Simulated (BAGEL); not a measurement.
# HF/6-31G(d) (density fitting with cc-pvqz-jkfit, spherical functions) run of C5H6 (Cyclopropylacetylene)

What is the vertical singlet–triplet gap of C5H6 (Cyclopropylacetylene) at HF/6-31G* (density fitting with cc-pvqz-jkfit, spherical functions)? 

Program for the calculation: BAGEL 1.2.2.

1 further run of the same task is left out (set aside as unsound or not needed). Runs told in other sessions of the task aren't counted.

**What was measured.**

NIST CCCBDB quotes, for the gas: dipole moment 0.89 D.

The runs below are set against these values where they give the same quantity.

## 1. Starting point

C5H6 has 11 atoms, charge 0, and is taken as a singlet. SMILES: `C#CC1CC1`. The shape is that of a PBE0-D4/def2-TZVP optimisation.

Bond lengths: C1–C2 1.202 Å, C2–C3 1.431 Å, C3–C4 1.509 Å, C3–C5 1.509 Å, C4–C5 1.490 Å, C1–H6 1.064 Å, C3–H7 1.085 Å, C4–H8 1.082 Å, C4–H9 1.082 Å, C5–H10 1.082 Å, C5–H11 1.082 Å. Some angles: C1–C2–C3 179.7°, C2–C3–C4 119.7°, C2–C3–C5 119.7°, C4–C3–C5 59.2°, C3–C4–C5 60.4°, C3–C5–C4 60.4°, C2–C1–H6 179.9°, C2–C3–H7 114.7°, C4–C3–H7 116.2°, C5–C3–H7 116.2°.

## 2. The energy at HF/6-31G(d) (density fitting with cc-pvqz-jkfit, spherical functions)

job.json reads:

```json
{ "bagel" : [

{
  "title" : "molecule",
  "basis" : "6-31gs.json",
  "df_basis" : "cc-pvqz-jkfit",
  "angstrom" : true,
  "geometry" : [
    { "atom" : "C", "xyz" : [   -0.880050,    2.330670,    0.192200 ] },
    { "atom" : "C", "xyz" : [   -0.254180,    1.307990,    0.273320 ] },
    { "atom" : "C", "xyz" : [    0.486500,    0.087680,    0.365950 ] },
    { "atom" : "C", "xyz" : [   -0.242610,   -1.233110,    0.349850 ] },
    { "atom" : "C", "xyz" : [    0.570800,   -0.827780,   -0.830320 ] },
    { "atom" : "H", "xyz" : [   -1.432660,    3.237020,    0.121880 ] },
    { "atom" : "H", "xyz" : [    1.369910,    0.139390,    0.993060 ] },
    { "atom" : "H", "xyz" : [    0.137270,   -2.012830,    0.997560 ] },
    { "atom" : "H", "xyz" : [   -1.320260,   -1.192890,    0.263260 ] },
    { "atom" : "H", "xyz" : [    1.516390,   -1.325460,   -1.003400 ] },
    { "atom" : "H", "xyz" : [    0.048890,   -0.510660,   -1.723360 ] }
  ]
},
{ "title" : "hf" },
{ "title" : "print", "file" : "orbitals.molden", "orbitals" : true }

]}
```

The basis set 6-31G* is read from a file made from the Basis Set Exchange's data (not shown).

Started as:

```bash
$ BAGEL_NUM_THREADS=1 BAGEL job.json > job.out
```

What it wrote:

```text
* using 1 threads per process

  ===============================================================
  ===============================================================

  *** Geometry ***

  { "atom" : "C", "xyz" : [     -1.663053,      4.404328,      0.363205 ] },
  { "atom" : "C", "xyz" : [     -0.480331,      2.471743,      0.516500 ] },
  { "atom" : "C", "xyz" : [      0.919352,      0.165691,      0.691545 ] },
  { "atom" : "C", "xyz" : [     -0.458466,     -2.330240,      0.661121 ] },
  { "atom" : "C", "xyz" : [      1.078656,     -1.564277,     -1.569077 ] },
  { "atom" : "H", "xyz" : [     -2.707335,      6.117081,      0.230320 ] },
  { "atom" : "H", "xyz" : [      2.588755,      0.263409,      1.876611 ] },
  { "atom" : "H", "xyz" : [      0.259403,     -3.803697,      1.885115 ] },
  { "atom" : "H", "xyz" : [     -2.494930,     -2.254235,      0.497489 ] },
  { "atom" : "H", "xyz" : [      2.865562,     -2.504756,     -1.896151 ] },
  { "atom" : "H", "xyz" : [      0.092389,     -0.965008,     -3.256678 ] },

  Number of auxiliary basis functions:      836

  Since a DF basis is specified, we compute 2- and 3-index integrals:
    o Being stored without compression. Storage requirement is 0.045 GB

  Number of basis functions:       82
  Number of electrons      :       36

    * METHOD: MOLECULE                             0.85

  *** RHF ***

  === Nuclear Repulsion ===
   148.0693349678

      * DIIS with orbital gradients will be used.

  === RHF iteration (6-31gs.json) ===
      0       -192.61388622          0.01490986           0.13
      1       -192.71963979          0.00461336           0.13
      2       -192.72896939          0.00158927           0.12
      3       -192.73005682          0.00032589           0.12
      4       -192.73010812          0.00011636           0.12
      5       -192.73011423          0.00003286           0.13
      6       -192.73011506          0.00001625           0.13
      7       -192.73011547          0.00000686           0.12
      8       -192.73011559          0.00000228           0.13
      9       -192.73011561          0.00000084           0.12
     10       -192.73011561          0.00000021           0.12
     11       -192.73011561          0.00000009           0.12
     12       -192.73011561          0.00000002           0.12
     13       -192.73011561          0.00000001           0.12
    * SCF iteration converged.

    * Permanent dipole moment:
           (   -0.090154,     0.302253,     0.041472) a.u.

    * METHOD: HF                                   2.00

    * METHOD: PRINT                                0.02

  ===============================================================
```

Run time: 3.3 s. Hardware: 1 thread of Arm Neoverse V1, shared host; peak memory 0.17 GiB.

## 3. The triplet, same level

input.json reads:

```json
{ "bagel": [

{
  "title": "molecule",
  "basis": "6-31gs.json",
  "df_basis": "cc-pvqz-jkfit",
  "angstrom": true,
  "geometry": [
    { "atom": "C", "xyz": [      -0.880050,       2.330670,       0.192200 ] },
    { "atom": "C", "xyz": [      -0.254180,       1.307990,       0.273320 ] },
    { "atom": "C", "xyz": [       0.486500,       0.087680,       0.365950 ] },
    { "atom": "C", "xyz": [      -0.242610,      -1.233110,       0.349850 ] },
    { "atom": "C", "xyz": [       0.570800,      -0.827780,      -0.830320 ] },
    { "atom": "H", "xyz": [      -1.432660,       3.237020,       0.121880 ] },
    { "atom": "H", "xyz": [       1.369910,       0.139390,       0.993060 ] },
    { "atom": "H", "xyz": [       0.137270,      -2.012830,       0.997560 ] },
    { "atom": "H", "xyz": [      -1.320260,      -1.192890,       0.263260 ] },
    { "atom": "H", "xyz": [       1.516390,      -1.325460,      -1.003400 ] },
    { "atom": "H", "xyz": [       0.048890,      -0.510660,      -1.723360 ] }
  ]
},

{ "title": "uhf", "nopen": 2 },

{ "title": "print", "file": "orbitals.molden", "orbitals": true }

]}
```

The basis set 6-31G* is read from a file made from the Basis Set Exchange's data (not shown).

Started as:

```bash
$ BAGEL_NUM_THREADS=1 BAGEL input.json > input.out
```

What it wrote:

```text
* using 1 threads per process

  ===============================================================
  ===============================================================

  *** Geometry ***

  { "atom" : "C", "xyz" : [     -1.663053,      4.404328,      0.363205 ] },
  { "atom" : "C", "xyz" : [     -0.480331,      2.471743,      0.516500 ] },
  { "atom" : "C", "xyz" : [      0.919352,      0.165691,      0.691545 ] },
  { "atom" : "C", "xyz" : [     -0.458466,     -2.330240,      0.661121 ] },
  { "atom" : "C", "xyz" : [      1.078656,     -1.564277,     -1.569077 ] },
  { "atom" : "H", "xyz" : [     -2.707335,      6.117081,      0.230320 ] },
  { "atom" : "H", "xyz" : [      2.588755,      0.263409,      1.876611 ] },
  { "atom" : "H", "xyz" : [      0.259403,     -3.803697,      1.885115 ] },
  { "atom" : "H", "xyz" : [     -2.494930,     -2.254235,      0.497489 ] },
  { "atom" : "H", "xyz" : [      2.865562,     -2.504756,     -1.896151 ] },
  { "atom" : "H", "xyz" : [      0.092389,     -0.965008,     -3.256678 ] },

  Number of auxiliary basis functions:      836

  Since a DF basis is specified, we compute 2- and 3-index integrals:
    o Being stored without compression. Storage requirement is 0.045 GB

  Number of basis functions:       82
  Number of electrons      :       36

    * METHOD: MOLECULE                             0.86

  *** Open-shell HF ***

  === Nuclear Repulsion ===
   148.0693349678

      * DIIS with orbital gradients will be used.

  === UHF iteration (6-31gs.json) ===
      0       -192.37253169          0.02889705           0.27
      1       -192.50238003          0.01010476           0.25
      2       -192.52855929          0.00445533           0.26
      3       -192.53753152          0.00249352           0.24
      4       -192.54403188          0.00133931           0.25
      5       -192.54592702          0.00058961           0.26
      6       -192.54624379          0.00009703           0.24
      7       -192.54626005          0.00003394           0.26
      8       -192.54626654          0.00001582           0.26
      9       -192.54626921          0.00000796           0.25
     10       -192.54627024          0.00000485           0.26
     11       -192.54627074          0.00000285           0.25
     12       -192.54627082          0.00000191           0.26
     13       -192.54627085          0.00000157           0.26
     14       -192.54627087          0.00000129           0.25
     15       -192.54627089          0.00000098           0.26
     16       -192.54627090          0.00000079           0.28
     17       -192.54627091          0.00000073           0.28
     18       -192.54627091          0.00000072           0.25
     19       -192.54627091          0.00000071           0.26
     20       -192.54627091          0.00000071           0.25
     21       -192.54627091          0.00000071           0.26
     22       -192.54627091          0.00000070           0.25
     23       -192.54627091          0.00000068           0.25
     24       -192.54627090          0.00000067           0.24
     25       -192.54627089          0.00000065           0.25
     26       -192.54627084          0.00000058           0.26
     27       -192.54627072          0.00000044           0.26
     28       -192.54627069          0.00000037           0.25
     29       -192.54627068          0.00000029           0.26
     30       -192.54627067          0.00000023           0.26
     31       -192.54627068          0.00000020           0.27
     32       -192.54627069          0.00000010           0.25
     33       -192.54627069          0.00000003           0.25
     34       -192.54627069          0.00000002           0.27
     35       -192.54627069          0.00000001           0.27
    * SCF iteration converged.

    * S^2 (UHF) is 2.0275

    * Permanent dipole moment:
           (   -0.042909,     0.088911,     0.000478) a.u.

    * METHOD: UHF                                  9.50

    * METHOD: PRINT                                0.02

  ===============================================================
```

Run time: 11 s. Hardware: 1 thread of Arm Neoverse V1, shared host; peak memory 0.17 GiB.

## 4. What came out

Level: HF/6-31G* (density fitting with cc-pvqz-jkfit, spherical functions).

| quantity | value |
| --- | --- |
| singlet: total energy | -192.73012 Eh |
| singlet: dipole moment | 0.81 D |
| singlet: HOMO energy | -9.57 eV |
| singlet: LUMO energy | 5.59 eV |
| singlet: HOMO–LUMO gap | 15.16 eV |
| triplet: total energy | -192.54627 Eh |
| triplet: dipole moment | 0.25 D |
| triplet: ⟨S²⟩ | 2.027 |
| vertical energy of the triplet above the singlet | 5.003 eV |

In words: At this shape the triplet lies 5.00 eV (483 kJ/mol) above the singlet. At HF/6-31G*: The measured dipole moment is 0.89 D (NIST CCCBDB); the computed value is 0.08 D (9 %) too low.
